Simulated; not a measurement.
## Property card for BeO

BeO:
```
CELL_PARAMETERS angstrom
      2.69282     0.00000     0.00000
     -1.34641     2.33205     0.00000
      0.00000     0.00000     4.37282
ATOMIC_POSITIONS crystal
  Be 0.33333 0.66667 0.99990
  Be 0.66667 0.33333 0.49990
  O  0.33333 0.66667 0.37760
  O  0.66667 0.33333 0.87760
```

Space group P6_3mc (No. 186), wurtzite; conventional cell a = 2.6928 Å, b = 2.6928 Å, c = 4.3728 Å, α = 90.00°, β = 90.00°, γ = 120.00°.

Method: the unnamed program at the PBEsol level (PAW). The cell and atoms are relaxed at this level. Other levels are named where they apply.

Cell and energy:

| Property | Value |
|---|---|
| Volume per atom | 6.87 Å³ |
| Density | 3.02 g/cm³ |
| Formation energy from the elements (no fitted shifts) | -2.78 eV/atom |

Electronic structure:

| Item | Result |
|---|---|
| Band gap | 7.51 eV (direct) |
| Valence-band maximum | at Γ |
| Conduction-band minimum | at Γ |
| Electron effective mass | 0.54, 0.61, 0.61 mₑ (principal values) |
| Hole effective mass | 0.38, 3.4, 3.4 mₑ (principal values) |
| HSE06 gap on the PBEsol cell | 9.55 eV |

Mechanics:

| Quantity | Value |
|---|---|
| Bulk modulus (Birch–Murnaghan fit) | 218 GPa |
| Pressure derivative B′ | 3.7 |
| Elastic constants (relaxed ions, GPa) | C11 = 437, C12 = 125, C13 = 89.7, C33 = 475, C44 = 138 |
| Mechanical stability | stable (all eigenvalues of C positive) |
| Hill bulk and shear moduli | 218 and 155 GPa |
| Young's modulus | 375 GPa |
| Poisson's ratio | 0.21 |
| Debye temperature from the elastic constants | 1240 K |
| Piezoelectric stress constants (proper, relaxed ions, C/m²) | e15 = e24 = -0.08, e31 = e32 = -0.23, e33 = 0.38 |

Dielectric response:

| Quantity | Result |
|---|---|
| Electronic dielectric constant ε∞ (DFPT) | 3.11 (xx = yy), 3.17 (zz) |
| Static dielectric constant ε0 (ions relaxed, cell fixed) | 6.83 (xx = yy), 7.64 (zz) |
| Born charges (a third of the trace) | Be +1.81, O -1.81 e |
| Largest static χ(2) component | 0.81 pm/V |

Phonons:

| Item | Value |
|---|---|
| Highest zone-centre frequency (without LO–TO term) | 871 cm^-1 |
| Zone-centre stability | no imaginary mode at Γ |
| Dynamical stability on the path | stable (no imaginary branch) |
| Zero-point energy | 114.8 meV/atom |
| Vibrational entropy at 300 K | 7.2 J/(K·mol of atoms) |

Measured values beside these (the calculation is for a static lattice, so differences also hold thermal and zero-point effects unless the basis says static lattice):

| quantity | measured | PBEsol | basis and source |
|---|---|---|---|
| gap (eV) | 11.29 | 7.51; HSE06 9.55 | Γ/Γ; static lattice; as given in Anna Miglio, Véronique Brousseau-Couture, Emile Godbout et al., npj Computational Materials (2020), arXiv:2011.12765 |
| ε∞ | 2.95 | 3.13 | temperature not stated; as given in Jiangang He, Cesare Franchini, Journal of Physics Condensed Matter (2017), arXiv:1706.08159 |
| K_Hill (GPa) | 224 | 218 | temperature not stated; as given in Cormac Toher, Corey Oses, Jose J. Plata et al., Physical Review Materials (2017), arXiv:1611.05714 |
| C11 (GPa) | 461 | 437 | temperature not stated; as given in arXiv:1811.08464 |
| C12 (GPa) | 126 | 125 | temperature not stated; as given in arXiv:1811.08464 |
| C13 (GPa) | 88.5 | 89.7 | temperature not stated; as given in arXiv:1811.08464 |
| C33 (GPa) | 492 | 475 | temperature not stated; as given in arXiv:1811.08464 |
| C44 (GPa) | 148 | 138 | temperature not stated; as given in arXiv:1811.08464 |

The PBEsol relaxation kept the symmetry of its start. Signs of piezoelectric constants follow the polarity of the cell as given. The references are the lowest solids computed at this level, not always the standard phases (solids in place of the gases).

Potentials: the later of the program's two PAW sets.
